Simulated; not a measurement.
**BH2+ (singlet): inputs that go wrong at angle H2–B1–H3 = 125.6°**

2 inputs are run for BH2+ (singlet) as typed; the log has to tell whether the result can be used and what must change.

Program: an electronic-structure code, Gaussian basis. Level of theory: the settings change from run to run. These are calculated values, not measurements.

7 further runs of the same task are left out: 1 for a known fault of the program, 4 that didn't finish, 2 set aside as unsound or not needed.

**1. What is computed**

The geometry derives from a PBE0/def2-TZVP stationary point (not a proven minimum). One angle is set to the value named; bond lengths are kept.

3 atoms, charge 1, spin multiplicity 1.

Atoms are counted from 1 here; the program's logs count them from 0.

Bond lengths: B1–H2 1.179 Å, B1–H3 1.179 Å. Angles: H2–B1–H3 125.6°.

**2. Attempt 1**

The input, in.yaml:

```yaml
crystal:
  periodic: [false, false, false]
  atoms:
    - {symbol: B, position_ang: [-0.084710, 0.000000, 0.000000]}
    - {symbol: H, position_ang: [0.454291, 0.000000, -1.048783]}
    - {symbol: H, position_ang: [0.454291, 0.000000, 1.048783]}
basis:
  gaussian: {orbitals: def2-mTZVP}
total_charge: 1
correlation: {active_space: {window: {electrons: 2, orbitals: 2}, states: [{multiplicity: 2, weights: [1, 1, 1, 1, 1, 1, 1, 1, 1, 1, 1, 1, 1, 1, 1, 1, 1, 1, 1, 1, 1, 1, 1, 1, 1, 1, 1, 1, 1, 1]}]}}
accuracy: high
```

The run is started by

```bash
> dft run in.yaml --threads 1 --pin off --events-out ev --progress --plain --max-ram 2393MiB
```

The program printed:

```text
Functional definition: HF
  name "HF"
  cite "Fock, Z. Phys. 61, 126 (1930) doi:10.1007/BF01340294"
  parent pbe
  exchange = exact_x
  correlation = 0
461 factors; integrals over basis functions are off by at most 7.4e-9 eV
mean field evaluation 1: about -691.7569 eV, gradient 8.9e0 eV
mean field evaluation 2: about -691.7531 eV, gradient 8.9e0 eV
mean field evaluation 4: about -692.1046 eV, gradient 3.7e-1 eV
mean field evaluation 8: about -692.1056 eV, gradient 7.0e-5 eV
mean field -692.10555717 eV, -25.4344101000 hartree, gradient 6.5e-8 eV, S^2 0.000000; 0 other end points of the search recorded, 0 dependent functions left out
reference -692.10555717 eV, -25.4344101000 hartree; 3, 3 occupied and 22, 22 virtual orbitals, 461 factors
Error: 2 electrons in 2 orbitals have no state of multiplicity 2
```

It took 0.51 s on 1 thread of Intel Xeon at 2.50GHz, shared host.

Diagnosis: The run stopped with an error. The list of states asked for (weights, spin or count) can't be met. Cure: mend what the message names.

**3. Attempt 2**

The input, in.yaml:

```yaml
crystal:
  periodic: [false, false, false]
  atoms:
    - {symbol: B, position_ang: [-0.084710, 0.000000, 0.000000]}
    - {symbol: H, position_ang: [0.454291, 0.000000, -1.048783]}
    - {symbol: H, position_ang: [0.454291, 0.000000, 1.048783]}
basis:
  gaussian: {orbitals: def2-TZVPP, point_charges: [{charge: -1.00, position_ang: [3.963, -0.281, -0.404]}]}
total_charge: 1
correlation: {method: fci, electrons: all}
```

Same command.

The program printed:

```text
Functional definition: HF
  name "HF"
  cite "Fock, Z. Phys. 61, 126 (1930) doi:10.1007/BF01340294"
  parent pbe
  exchange = exact_x
  correlation = 0
699 factors; integrals over basis functions are off by at most 1.8e-7 eV
mean field evaluation 1: about -695.4194 eV, gradient 9.1e0 eV
mean field evaluation 2: about -695.4183 eV, gradient 9.1e0 eV
mean field evaluation 4: about -695.7578 eV, gradient 3.6e-1 eV
mean field evaluation 8: about -695.7586 eV, gradient 8.1e-5 eV
mean field -695.75864461 eV, -25.5686585871 hartree, gradient 3.0e-6 eV, S^2 0.000000; 0 other end points of the search recorded, 0 dependent functions left out
reference -695.75864461 eV, -25.5686585871 hartree; 3, 3 occupied and 56, 56 virtual orbitals, 699 factors
Error: with vectors over 1056835081 determinants and the model space of their search the run needs 100.00 GiB of the host's memory, and 2.33 GiB are given
refused for memory
```

Wall time 1.5 s (1 thread of Intel Xeon at 2.50GHz, shared host).

What is wrong: The run was refused for memory. The method is too large for the memory allowed. Fix: freeze cores, shrink the basis or take a lower level.

**4. Summary**

```tsv
attempt	level	ended	cause	time
1	CASSCF(2,2)/def2-mTZVP	stopped by an error	the list of states asked for (weights, spin or count) can't be met	0.51 s
2	FCI/def2-TZVPP	out of memory	the method is too large for the memory allowed	1.5 s
```

1 stopped by an error, 1 out of memory.
